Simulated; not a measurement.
Results of PBE (plane waves, PAW) for rock-salt TiC.

Settings: plane-wave cutoff 520 eV, 26×26×26 k mesh, Fermi–Dirac smearing 0.056 eV (set by the program), no spin polarisation, scalar-relativistic PAW data made under PBE.

Cell (measured lattice):

```xyz
2
Lattice="0.0000 2.1635 2.1635 2.1635 0.0000 2.1635 2.1635 2.1635 0.0000" Properties=species:S:1:pos:R:3 pbc="T T T"
Ti     0.0000     0.0000     0.0000
C      2.1635     2.1635     2.1635
```

**Question.** Give the computed Poisson ratio, elastic constant C11, Voigt–Reuss–Hill shear modulus (Hill average), elastic constant C12, Voigt–Reuss–Hill bulk modulus and elastic constant C44.

**Answer.** 
* **Poisson ratio**: 0.213
* **elastic constant C11**: 519 GPa
* **Voigt–Reuss–Hill shear modulus (Hill average)**: 181 GPa
* **elastic constant C12**: 122 GPa
* **Voigt–Reuss–Hill bulk modulus**: 255 GPa
* **elastic constant C44**: 170 GPa

Measured, for comparison: elastic constant C11 500 GPa (temperature not stated, not corrected to a static lattice, our sources range from 500 to 514; as tabulated in Jochym et al. (1999), arXiv:1301.6077); elastic constant C12 113 GPa (temperature not stated, not corrected to a static lattice, our sources range from 106 to 113; as tabulated in Jochym et al. (1999), arXiv:1301.6077); elastic constant C44 175 GPa (temperature not stated, not corrected to a static lattice; as tabulated in Jochym et al. (1999), arXiv:1301.6077). Computed (rounded) less measured: elastic constant C11 +4 % (+1.0 % to +4 % over the range), elastic constant C12 +8 % (+8 % to +15 % over the range), elastic constant C44 -3 %. A static lattice is as a rule a little smaller and stiffer than an uncorrected measurement, which narrows the difference in the elastic constant C11, elastic constant C12 and would widen misses of the other sign.

Note: the cell isn't this level's own, so it is under some stress, which shifts stiffness and frequencies.

Elastic constants are with the ions relaxed.

Static lattice: no zero-point or thermal effects.
